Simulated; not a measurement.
# C₄H₆: single points with varied inputs

How do the results and run time of C₄H₆ respond when the settings are drawn wide?

Method: the settings change from run to run; program: unnamed code, Gaussian basis.

## Step 1: The geometry

An earlier PBE0-D4 in a triple-zeta def2 set relaxation fixed the geometry.

10 atoms, charge 0, spin multiplicity 1.

Atoms are counted from 1 here; the program's logs count them from 0.

Bond lengths: C1–C3 1.489 Å, C1–C4 1.489 Å, C1–H5 1.091 Å, C1–H6 1.086 Å, C2–C3 1.489 Å, C2–C4 1.489 Å, C2–H7 1.091 Å, C2–H8 1.086 Å, C3–C4 1.478 Å, C3–H9 1.078 Å, C4–H10 1.078 Å. Angles: C3–C1–C4 59.5°, C3–C1–H5 119.1°, C3–C1–H6 117.0°, C4–C1–H5 119.1°, C4–C1–H6 117.0°, H5–C1–H6 114.5°, C3–C2–C4 59.5°, C3–C2–H7 119.1°, C3–C2–H8 117.0°, C4–C2–H7 119.1°, C4–C2–H8 117.0°, H7–C2–H8 114.5°, C1–C3–C2 98.3°, C1–C3–C4 60.3°, C1–C3–H9 130.1°, C2–C3–C4 60.3°, C2–C3–H9 130.1°, C4–C3–H9 129.7° and more.

## Step 2: wB97M-V/cc-pVTZ

Options: the search for lower states set to full.

The input, in.yaml:

```yaml
crystal:
  periodic: [false, false, false]
  atoms:
    - {symbol: C, position_ang: [0.000000, 1.126825, 0.309242]}
    - {symbol: C, position_ang: [0.000000, -1.126825, 0.309242]}
    - {symbol: C, position_ang: [0.738781, -0.000000, -0.325151]}
    - {symbol: C, position_ang: [-0.738781, -0.000000, -0.325151]}
    - {symbol: H, position_ang: [-0.000000, 1.215142, 1.396542]}
    - {symbol: H, position_ang: [-0.000000, 2.075464, -0.219623]}
    - {symbol: H, position_ang: [-0.000000, -1.215142, 1.396542]}
    - {symbol: H, position_ang: [-0.000000, -2.075464, -0.219623]}
    - {symbol: H, position_ang: [1.427322, -0.000000, -1.154075]}
    - {symbol: H, position_ang: [-1.427322, -0.000000, -1.154075]}
basis:
  gaussian: {orbitals: cc-pVTZ}
hamiltonian: {xc: {name: wB97M-V}}
scf: {lower_state_search: full}
```

On the command line:

```bash
$ dft run in.yaml --threads 2 --pin off --events-out ev --progress --plain --max-ram 32768MiB --backend cpu
```

Standard output, cut to the lines that bear on the results:

```text
Functional definition: wB97M-V
  name "wB97M-V"
  cite "Mardirossian & Head-Gordon, J. Chem. Phys. 144, 214110 (2016) doi:10.1063/1.4952647"
  cite "Becke, J. Chem. Phys. 107, 8554 (1997) doi:10.1063/1.475007"
  cite "Vydrov & Van Voorhis, J. Chem. Phys. 133, 244103 (2010) doi:10.1063/1.3521275"
  # Of w^i u^j: cxij and so on, Table III.
[...]
  gx(w, u) = 1 - cx + cx01*u + cx10*w
  gss(w, u) = css00 + css04*u^4 + css10*w + css20*w^2 + css43*w^4*u^3
  gos(w, u) = cos00 + cos10*w + (cos20 + cos21*u)*w^2 + (cos60 + cos61*u)*w^6
[...]
      + integral(e_c_pw_mod_opposite_spin*gos(b97_w_opposite, b97_u_opposite)) + vv10(b, c)
1016 factors; their error is unknown
282 factors; integrals over basis functions are off by at most 7.0e-6 eV
[...]
mean field -4242.87051459 eV, -155.9226154903 hartree, gradient 9.1e-6 eV, S^2 0.000000; 0 other end points of the search recorded, 0 dependent functions left out
reference -4242.87055653 eV, -155.9226170316 hartree; 15, 15 occupied and 189, 189 virtual orbitals, 1016 factors
Total energy: -4242.87055653 eV, -155.9226170316 hartree
```

It took 7 s on 2 threads of AMD EPYC 7R13, shared host.

## Step 3: BCCD(T)/def2-mTZVP

This run has charge -1, multiplicity 2, atoms shaken by 0.03 Å, relativity set to scalar.

The input, in.yaml:

```yaml
crystal:
  periodic: [false, false, false]
  atoms:
    - {symbol: C, position_ang: [0.022467, 1.153079, 0.315210]}
    - {symbol: C, position_ang: [-0.032679, -1.160497, 0.333760]}
    - {symbol: C, position_ang: [0.753495, -0.014056, -0.313854]}
    - {symbol: C, position_ang: [-0.735604, 0.030870, -0.303609]}
    - {symbol: H, position_ang: [0.017821, 1.250110, 1.452046]}
    - {symbol: H, position_ang: [-0.002450, 2.089077, -0.165427]}
    - {symbol: H, position_ang: [-0.000399, -1.189053, 1.466547]}
    - {symbol: H, position_ang: [0.030375, -2.020691, -0.187428]}
    - {symbol: H, position_ang: [1.428766, 0.049049, -1.159682]}
    - {symbol: H, position_ang: [-1.414374, 0.070769, -1.108380]}
basis:
  gaussian: {orbitals: def2-mTZVP}
total_charge: -1
magnetization: {spin_polarized: true, initial_magnetization: 1}
hamiltonian: {xc: {name: HF}, pseudopotentials: {relativity: scalar}}
correlation: {method: bccd_t}
```

The command is unchanged.

Standard output, cut to the lines that bear on the results:

```text
Functional definition: HF
  name "HF"
  cite "Fock, Z. Phys. 61, 126 (1930) doi:10.1007/BF01340294"
  parent pbe
[...]
917 factors; integrals over basis functions are off by at most 1.3e-3 eV
[...]
a density is far from that of the atoms, so the factors are made again for it
941 factors; integrals over basis functions are off by at most 1.1e-3 eV
[...]
mean field -4211.99211441 eV, -154.7878552136 hartree, gradient 2.4e-6 eV, S^2 0.753170; 19 other end points of the search recorded, 0 dependent functions left out
determinant -4211.99211441 eV, -154.7878552136 hartree, with singles and doubles -4228.10592730 eV, -155.3800269151 hartree
determinant -4211.95394935 eV, -154.7864526736 hartree, with singles and doubles -4228.02236510 eV, -155.3769560608 hartree
determinant -4211.81775212 eV, -154.7814475178 hartree, with singles and doubles -4228.05560700 eV, -155.3781776783 hartree
[...]
determinant -4211.95394935 eV, -154.7864526736 hartree, with singles and doubles -4228.02175996 eV, -155.3769338224 hartree
determinant -4211.81775212 eV, -154.7814475178 hartree, with singles and doubles -4228.11922080 eV, -155.3805154421 hartree
determinant -4211.59477991 eV, -154.7732534404 hartree, with singles and doubles -4227.79779468 eV, -155.3687032501 hartree
4 core orbitals not correlated: weight in the atoms' cores, before any rotation towards them, 1.000 or more for the frozen orbitals, at most 0.000 for the correlated occupied ones
reference -4211.99211441 eV, -154.7878552136 hartree; 12, 11 occupied and 78, 79 virtual orbitals, 941 factors
second order -15.26589310 eV of doubles, -0.00000000 eV of singles
cycle   1  -16.08953924 eV  change    4.4e-2 eV  update   3.3e-2
[...]
cycle  23  -16.09787798 eV  change   -8.3e-6 eV  update   2.4e-5
perturbative correction -0.77171335 eV, -0.0283599426 hartree
Total energy: -4228.86170574 eV, -155.4078012606 hartree
Relativity: scalar
```

It took 4.8 min on 2 threads of AMD EPYC 7R13, shared host; peak memory 1 GiB.

⟨S²⟩ 0.753.

## Step 4: CCSD(T)/cc-pVDZ

Set apart from the defaults: coordinates scaled by 1.12, a grid of angular degree 23, 4 DIIS vectors.

The input, in.yaml:

```yaml
crystal:
  periodic: [false, false, false]
  atoms:
    - {symbol: C, position_ang: [0.000000, 1.262044, 0.346352]}
    - {symbol: C, position_ang: [0.000000, -1.262044, 0.346352]}
    - {symbol: C, position_ang: [0.827435, -0.000000, -0.364169]}
    - {symbol: C, position_ang: [-0.827435, -0.000000, -0.364169]}
    - {symbol: H, position_ang: [-0.000000, 1.360959, 1.564127]}
    - {symbol: H, position_ang: [-0.000000, 2.324519, -0.245977]}
    - {symbol: H, position_ang: [-0.000000, -1.360959, 1.564127]}
    - {symbol: H, position_ang: [-0.000000, -2.324519, -0.245977]}
    - {symbol: H, position_ang: [1.598600, -0.000000, -1.292564]}
    - {symbol: H, position_ang: [-1.598600, -0.000000, -1.292564]}
basis:
  gaussian: {orbitals: cc-pVDZ, final_grid: {core_spheres: 8, valence_spheres: 7, degree: 23}}
hamiltonian: {xc: {name: HF}}
correlation: {method: ccsd_t, diis_vectors: 4}
```

The command is unchanged.

Standard output, cut to the lines that bear on the results:

```text
Functional definition: HF
  name "HF"
  cite "Fock, Z. Phys. 61, 126 (1930) doi:10.1007/BF01340294"
  parent pbe
[...]
785 factors; integrals over basis functions are off by at most 1.5e-3 eV
[...]
mean field -4211.19524111 eV, -154.7585706600 hartree, gradient 2.5e-6 eV, S^2 0.000000; 0 other end points of the search recorded, 0 dependent functions left out
4 core orbitals not correlated: weight in the atoms' cores, before any rotation towards them, 1.000 or more for the frozen orbitals, at most 0.000 for the correlated occupied ones
reference -4211.19524111 eV, -154.7585706600 hartree; 11, 11 occupied and 71, 71 virtual orbitals, 785 factors
second order -15.80661353 eV of doubles, -0.00000000 eV of singles
cycle   1  -16.25264654 eV  change   -4.5e-1 eV  update   9.5e-2
[...]
cycle  10  -16.90260222 eV  change   -9.9e-6 eV  update   6.5e-6
perturbative correction -0.74114505 eV, -0.0272365782 hartree
Total energy: -4228.83898837 eV, -155.4069664127 hartree
```

Run time: 2.4 s. Hardware: 2 threads of AMD EPYC 7R13, shared host.

T1 0.010.

## Step 5: r2SCANh/6-31G*

Set apart from the defaults: unrestricted orbitals, density fitting with cc-pVTZ-jkfit, the search for lower states set to light.

The input, in.yaml:

```yaml
crystal:
  periodic: [false, false, false]
  atoms:
    - {symbol: C, position_ang: [0.000000, 1.126825, 0.309242]}
    - {symbol: C, position_ang: [0.000000, -1.126825, 0.309242]}
    - {symbol: C, position_ang: [0.738781, -0.000000, -0.325151]}
    - {symbol: C, position_ang: [-0.738781, -0.000000, -0.325151]}
    - {symbol: H, position_ang: [-0.000000, 1.215142, 1.396542]}
    - {symbol: H, position_ang: [-0.000000, 2.075464, -0.219623]}
    - {symbol: H, position_ang: [-0.000000, -1.215142, 1.396542]}
    - {symbol: H, position_ang: [-0.000000, -2.075464, -0.219623]}
    - {symbol: H, position_ang: [1.427322, -0.000000, -1.154075]}
    - {symbol: H, position_ang: [-1.427322, -0.000000, -1.154075]}
basis:
  gaussian: {orbitals: "6-31G*", fitting: {mean_field: cc-pVTZ-jkfit}}
magnetization: {spin_polarized: true, initial_magnetization: 0}
hamiltonian: {xc: {name: r2SCANh}}
scf: {lower_state_search: light}
output: {forces: true}
```

Same command.

Standard output, cut to the lines that bear on the results:

```text
Functional definition: r2SCANh
  name "r2SCANh"
  cite "Bursch, Neugebauer, Ehlert & Grimme, J. Chem. Phys. 156, 134105 (2022) doi:10.1063/5.0086040"
  cite "Furness, Kaplan, Ning, Perdew & Sun, J. Phys. Chem. Lett. 11, 8208 (2020) doi:10.1021/acs.jpclett.0c02405"
  cite "Furness, Kaplan, Ning, Perdew & Sun, J. Phys. Chem. Lett. 11, 9248 (2020) doi:10.1021/acs.jpclett.0c03077"
  parent r2scan
[...]
496 factors; integrals over basis functions are off by at most 1.3e-1 eV
[...]
mean field -4240.67441246 eV, -155.8419102255 hartree, gradient 1.2e-5 eV, S^2 0.000000; 0 other end points of the search recorded, 0 dependent functions left out
[...]
reference -4240.67441845 eV, -155.8419104459 hartree; 15, 15 occupied and 57, 57 virtual orbitals, 496 factors
Total energy: -4240.67441845 eV, -155.8419104459 hartree
Atom 0 at     0.000000     1.126825     0.309242 Å, force    -0.000000     0.111326     0.019130 eV/Å
Atom 1 at     0.000000    -1.126825     0.309242 Å, force    -0.000000    -0.111326     0.019130 eV/Å
Atom 2 at     0.738781    -0.000000    -0.325151 Å, force     0.221674    -0.000000     0.017025 eV/Å
Atom 3 at    -0.738781    -0.000000    -0.325151 Å, force    -0.221674    -0.000000     0.017025 eV/Å
Atom 4 at    -0.000000     1.215142     1.396542 Å, force     0.000000     0.029020     0.100074 eV/Å
Atom 5 at    -0.000000     2.075464    -0.219623 Å, force     0.000000     0.086601    -0.038084 eV/Å
Atom 6 at    -0.000000    -1.215142     1.396542 Å, force     0.000000    -0.029020     0.100074 eV/Å
Atom 7 at    -0.000000    -2.075464    -0.219623 Å, force     0.000000    -0.086601    -0.038084 eV/Å
Atom 8 at     1.427322    -0.000000    -1.154075 Å, force     0.052040    -0.000000    -0.098145 eV/Å
Atom 9 at    -1.427322    -0.000000    -1.154075 Å, force    -0.052040     0.000000    -0.098145 eV/Å
Dipole moment:     0.000000     0.000000    -0.167958 e Å
```

It took 2.3 s on 2 threads of AMD EPYC 7R13, shared host.

Largest force 0.222 eV/Å, dipole 0.81 D, ⟨S²⟩ 0.000.

## Step 6: B3LYP/x2c-TZVPPall

Set apart from the defaults: unrestricted orbitals, a point charge of 0.50 e beside it, D3(BJ) dispersion.

Changes to in.yaml since step 5:

```diff
@@ -14,6 +14,4 @@
 basis:
-  gaussian: {orbitals: "6-31G*", fitting: {mean_field: cc-pVTZ-jkfit}}
+  gaussian: {orbitals: x2c-TZVPPall, point_charges: [{charge: 0.50, position_ang: [5.516, 0.727, 0.398]}]}
 magnetization: {spin_polarized: true, initial_magnetization: 0}
-hamiltonian: {xc: {name: r2SCANh}}
-scf: {lower_state_search: light}
-output: {forces: true}
+hamiltonian: {xc: {name: B3LYP}, dispersion: d3bj}
```

The command is unchanged.

Standard output, cut to the lines that bear on the results:

```text
Functional definition: B3LYP
  name "B3LYP"
  cite "Stephens, Devlin, Chabalowski & Frisch, J. Phys. Chem. 98, 11623 (1994) doi:10.1021/j100096a001"
  cite "Becke, Phys. Rev. A 38, 3098 (1988) doi:10.1103/PhysRevA.38.3098"
  cite "Lee, Yang & Parr, Phys. Rev. B 37, 785 (1988) doi:10.1103/PhysRevB.37.785"
  cite "Vosko, Wilk & Nusair, Can. J. Phys. 58, 1200 (1980) doi:10.1139/p80-159"
[...]
1074 factors; their error is unknown
[...]
mean field -4246.94547244 eV, -156.0723674291 hartree, gradient 2.3e-5 eV, S^2 0.000000; 0 other end points of the search recorded, 0 dependent functions left out
reference -4246.94572323 eV, -156.0723766457 hartree; 15, 15 occupied and 193, 193 virtual orbitals, 1074 factors
Total energy: -4247.22634510 eV, -156.0826893092 hartree
Relativity: scalar
```

It took 4.1 s on 2 threads of AMD EPYC 7R13, shared host.

⟨S²⟩ 0.000.

(Continued in part 2 of 2.)
